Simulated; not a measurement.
System: C₂F₃N, charge 0, singlet. C2F3N (SMILES N#CC(F)(F)F).
B3LYP-D3(BJ)/def2-TZVP minimum from the program:
```
C
F 1 1.3355
F 1 1.3355 2 108.66
F 1 1.3355 2 108.66 3 118.06
C 1 1.4814 2 110.27 4 120.97
N 5 1.1466 2 147.20 1 -180.00
```

Property: enthalpy of formation at 298 K (by atomisation, with harmonic B3LYP-D3(BJ) thermal terms and the atoms' measured values of the G2/97 table; no spin-orbit terms), in kcal/mol. Open shells are spin-unrestricted; no spin-orbit coupling. CBS(X,Y): correlation extrapolated as X^-3, Hartree-Fock from the larger set. A bracket is a step between two methods taken in the basis named. The functionals are non-relativistic, so their misses hold any scalar relativity. Double hybrids freeze cores in their MP2 part. '+ core + X2C': CCSD(T) terms for core correlation (cc-pwCVTZ) and scalar relativity (cc-pVTZ-DK).

Measured: -118.4 kcal/mol, -495.4 kJ/mol (G2/97 table in ASE (Curtiss et al.)); atomic spin-orbit terms, which the calculations lack, would raise the computed values.

Task: How far off this value is PBE/def2-TZVPD, in which direction, and which of these levels come nearer: r2SCAN/def2-TZVPD, B3LYP/def2-TZVPD, wB97M-V/def2-TZVPD, B2PLYP/def2-TZVPD, CCSD(T)/CBS(cc-pVTZ,cc-pVQZ) + core + X2C, CCSD(T)/CBS(cc-pVTZ,cc-pVQZ) + [CCSDT(Q) - CCSD(T)]/cc-pVDZ + core + X2C?

Result: PBE gives -159.2 kcal/mol, 40.8 kcal/mol below it. Errors of the others: r2SCAN/def2-TZVPD -2.7; B3LYP/def2-TZVPD 6.3; wB97M-V/def2-TZVPD -4.1; B2PLYP/def2-TZVPD 3.5; CCSD(T)/CBS(cc-pVTZ,cc-pVQZ) + core + X2C -1.4; CCSD(T)/CBS(cc-pVTZ,cc-pVQZ) + [CCSDT(Q) - CCSD(T)]/cc-pVDZ + core + X2C -2.8 kcal/mol. Nearer than PBE: r2SCAN/def2-TZVPD, B3LYP/def2-TZVPD, wB97M-V/def2-TZVPD, B2PLYP/def2-TZVPD, CCSD(T)/CBS(cc-pVTZ,cc-pVQZ) + core + X2C, CCSD(T)/CBS(cc-pVTZ,cc-pVQZ) + [CCSDT(Q) - CCSD(T)]/cc-pVDZ + core + X2C. The highest level lies 2.8 kcal/mol below the tabulated value, which was not checked at its source. The missing atomic spin-orbit terms account for part of this gap.
